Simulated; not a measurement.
AlAs (zinc blende, F-43m), DFT-PBE with PAW potentials, all energies at zero smearing, with the estimated change up to a 700 eV cutoff added, with one set of potentials and settings (totals compare only within such a set). Cell of 2 atoms (1 As, 1 Al): -5394.615 eV.

```csv
element,reference phase,E (eV/atom)
As,"R-3m, 2 atoms in the cell",-4856.1377
Al,"Fm-3m, 1 atoms in the cell",-537.5049
```

Formation energy per atom, worked out: (-5394.615 − 1×(-4856.1377) − 1×(-537.5049))/2 = -0.486 eV/atom (-47 kJ per mol of atoms), at 0 K, without zero-point energy or fitted corrections.

Measured, for comparison: ΔH_f (eV/atom) -0.61 [room temperature; 298 K; as given in Yubo Zhang, Daniil A. Kitchaev, Julia Yang et al., npj Computational Materials (2018), doi:10.1038/s41524-018-0065-z] against -0.49. The calculation is for a static lattice.

The PBE relaxation kept the symmetry of its start. The references are the lowest solids computed at this level, not always the standard phases.

Potentials: the later of the program's two PAW sets.
